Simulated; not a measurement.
## Data sheet: Ti (DFT)

Ti:
```
CELL_PARAMETERS angstrom
      2.93451     0.00000     0.00000
     -1.46726     2.54136     0.00000
      0.00000     0.00000     4.64141
ATOMIC_POSITIONS crystal
  Ti 0.33333 0.66667 0.75000
  Ti 0.66667 0.33333 0.25000
```

Space group P6_3/mmc (No. 194), hcp (Mg type); conventional cell a = 2.935 Å, b = 2.935 Å, c = 4.641 Å, α = 90.00°, β = 90.00°, γ = 120.00°.

Method: DFT-r²SCAN with PAW potentials. The cell and atoms are relaxed at this level. Other levels are named where they apply.

**Cell and energy**

* **Volume per atom**: 17.31 Å³
* **Density**: 4.59 g/cm³

**Electronic structure**

- Electronic character = metallic (no gap)
- Density of states at the Fermi level = 0.78 states/eV per atom (mean over ±0.08 eV)

**Mechanics**

Bulk modulus (Birch–Murnaghan fit): 117 GPa
Pressure derivative B′: 3.4
Elastic constants (relaxed ions, GPa): C11 = 178, C12 = 98.3, C13 = 76.1, C33 = 197, C44 = 47.9
Mechanical stability: stable (all eigenvalues of C positive)
Hill bulk and shear moduli: 117 and 46.8 GPa
Young's modulus: 124 GPa
Poisson's ratio: 0.32
Debye temperature from the elastic constants: 411 K

**Phonons**

- Highest zone-centre frequency: 181 cm⁻¹
- Zone-centre stability: no imaginary mode at Γ

Measured values beside these (the calculation is for a static lattice, so differences also hold thermal and zero-point effects unless the basis says static lattice):

| quantity | measured | r²SCAN | basis and source |
|---|---|---|---|
| V (Å³/atom) | 17.50 | 17.31 | static lattice; 0 K; as given in K. Lejaeghere, V. Van Speybroeck, G. Van Oost et al., Critical reviews in solid state and materials sciences (2013), arXiv:1204.2733 |
| B₀ (GPa) | 108 | 117 | static lattice; 0 K; zero-point energy and finite temperature contributions removed; as given in Vázquez-Parga, Fernández-Martínez, Viñes, J. Chem. Theory Comput. (2023), doi:10.1021/acs.jctc.3c00612 |
| C11 (GPa) | 176 | 178 | 0 K or low temperature; 4 K; as given in Alberto Ferrari, Malte Schröder, Yury Lysogorskiy et al., Modelling and Simulation in Materials Science and Engineering (2019), arXiv:1905.01197 |
| C12 (GPa) | 87.0 | 98.3 | 0 K or low temperature; 4 K; as given in Alberto Ferrari, Malte Schröder, Yury Lysogorskiy et al., Modelling and Simulation in Materials Science and Engineering (2019), arXiv:1905.01197 |
| C13 (GPa) | 68.0 | 76.1 | 0 K or low temperature; 4 K; as given in Alberto Ferrari, Malte Schröder, Yury Lysogorskiy et al., Modelling and Simulation in Materials Science and Engineering (2019), arXiv:1905.01197 |
| C33 (GPa) | 191 | 197 | 0 K or low temperature; 4 K; as given in Alberto Ferrari, Malte Schröder, Yury Lysogorskiy et al., Modelling and Simulation in Materials Science and Engineering (2019), arXiv:1905.01197 |
| C44 (GPa) | 51.0 | 47.9 | 0 K or low temperature; 4 K; as given in Alberto Ferrari, Malte Schröder, Yury Lysogorskiy et al., Modelling and Simulation in Materials Science and Engineering (2019), arXiv:1905.01197 |

The r²SCAN relaxation kept the symmetry of its start. The run is not spin-polarised. As this level gives no gap, shear constants depend on the k-mesh and smearing (Fermi–Dirac, 0.1 eV here). As this level gives no gap, phonon frequencies hold no LO–TO term and depend on the k-mesh and smearing (Fermi–Dirac, 0.1 eV here). Axis ratios of metals converge slowly with the k-mesh, so a and c are less sure than the volume.

Potentials: the later of the program's two PAW sets.
